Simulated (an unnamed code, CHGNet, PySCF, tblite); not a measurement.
# Zinc-blende GaP, cohesive energy

Reference value: 3.61 eV/atom (measured, static lattice: zero-point vibration energy added, our sources range from 3.61 to 3.69; as tabulated in Mejia-Rodriguez and Trickey (2018), arXiv:1807.09216).

| level (code) | value (eV/atom) | cell (Å³/atom) |
|---|---|---|
| GFN1-xTB (tblite) | 6.17 | 22.64 |
| CHGNet 0.3.0 | 3.32 | 20.82 |
| LDA (unnamed code) | … | 19.59 |
| PBE (PySCF) | 3.39 ± 0.06 | 21.02 |
| r²SCAN+rVV10 (unnamed code) | 3.80 | 20.08 |
| PBE0 (PySCF) | 3.50 ± 0.1 | 20.10 |
| MP2 (PySCF) | … | 20.71 |

### Question
Some entries are withheld; supply them.

### Answer

- LDA (unnamed code), value (eV/atom): 4.34
- MP2 (PySCF), value (eV/atom): 3.95 ± 0.2

Errors against the reference: GFN1-xTB +2.56 eV/atom, CHGNet 0.3.0 -0.29 eV/atom, LDA +0.73 eV/atom, PBE -0.22 eV/atom, r²SCAN+rVV10 +0.19 eV/atom, PBE0 -0.11 eV/atom, MP2 +0.34 eV/atom.

Leaving aside GFN1-xTB (doubt noted below), CHGNet 0.3.0 (doubt noted below): Once the reference is moved by up to 0.08 eV/atom (a margin picked here for doubts on the reference and the settings) and values within 0.03 eV/atom count as equal, the nearest can be PBE0 (-0.11 eV/atom) or r²SCAN+rVV10 (+0.19 eV/atom). Among them LDA (+0.73 eV/atom) misses by most. Within 0.5 eV/atom: PBE, r²SCAN+rVV10, PBE0, MP2.

Free atoms are spin-polarised, in the lowest state found; at levels without +SOC their spin–orbit coupling is left out.  A ± on a computed value is a rough bar: the spread of its extrapolation, a floor set from checks against published values, or a statistical error. GFN1-xTB: the free atoms are run in the same model without spin. GFN1-xTB: the method was fitted mainly to molecules. GFN1-xTB: the run uses a supercell at the zone centre in place of a k mesh. CHGNet 0.3.0: free atoms can lie outside what these potentials were trained on. Each level is taken at its own relaxed cell. Cutoffs differ between the levels. The unnamed code's density-functional and Hartree–Fock values are scalar-relativistic unless marked +SOC, with PAW data made under PBE.

Machine-learned potentials (CHGNet 0.3.0) are trained on DFT data: a solid inside that data is no test of them.

Differences are worked out from the printed values.
